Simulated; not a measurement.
**CrO$_{2}$: ordering temperature by several functionals**

Input:

```cif
data_Cr2O4
_chemical_formula_sum 'Cr2 O4'
_space_group_name_H-M_alt 'P 1'
_space_group_IT_number 1
_cell_length_a 4.40919
_cell_length_b 4.40919
_cell_length_c 2.91389
_cell_angle_alpha 90.000
_cell_angle_beta 90.000
_cell_angle_gamma 90.000
loop_
_space_group_symop_operation_xyz
  'x, y, z'
loop_
_atom_site_label
_atom_site_type_symbol
_atom_site_fract_x
_atom_site_fract_y
_atom_site_fract_z
_atom_site_occupancy
Cr1 Cr 0.00000 0.00000 0.50000 1
Cr2 Cr 0.50000 0.50000 0.00000 1
O1 O 0.19726 0.19726 0.00000 1
O2 O 0.80274 0.80274 0.00000 1
O3 O 0.30274 0.69726 0.50000 1
O4 O 0.69726 0.30274 0.50000 1
```

All levels run on one cell, taken as given; the pressures of the states tabled below differ: LDA -12, PBE 4, PBE+U (Cr 3.7 eV) 12, PBEsol -5 GPa.

All runs by the program (plane waves, PAW, no spin-orbit coupling). Each level starts from the same collinear signs and may move once to an order that its couplings favour. T is the Tyablikov value of a classical Heisenberg model on couplings at constrained moments; it is listed only where the order reached is stable and of the measured type (ferro-, ferri- or compensated antiferromagnetic; the pattern itself was not checked), and not for crystals whose measured order is non-collinear or of long period.

```csv
level,"largest site moment (μB, in a sphere of 0.41 times the shortest bond)",state reached,T (K),rough cost of the first couplings against PBE (one kind of shared host)
LDA,1.69,"ferromagnetic, metal",310,within a factor of 2
PBE,[?],"ferromagnetic, metal",[?],1
PBE+U (Cr 3.7 eV),[?],"ferromagnetic, metal",[?],within a factor of 2
PBEsol,1.71,"ferromagnetic, metal",470,within a factor of 2
```

Q: What belongs in the gaps?

A: 
- PBE, largest site moment (μB, in a sphere of 0.41 times the shortest bond): 1.72
- PBE, T (K): 490
- PBE+U (Cr 3.7 eV), largest site moment (μB, in a sphere of 0.41 times the shortest bond): 2.00
- PBE+U (Cr 3.7 eV), T (K): 930

Q: How do these compare with the measured Curie temperature?

A: Measured: 398 K (measured; Marian Arale Brännvall, Gabriel Persson, Luis Casillas-Trujillo et al., Physical Review Materials (2024), arXiv:2406.02084). LDA gives 0.77 times that; PBE gives 1.2 times that; PBE+U (Cr 3.7 eV) gives 2.3 times that; PBEsol gives 1.2 times that. Classical moments lower the value against quantum spins, most for small spins.

The program is a code for electronic structure.
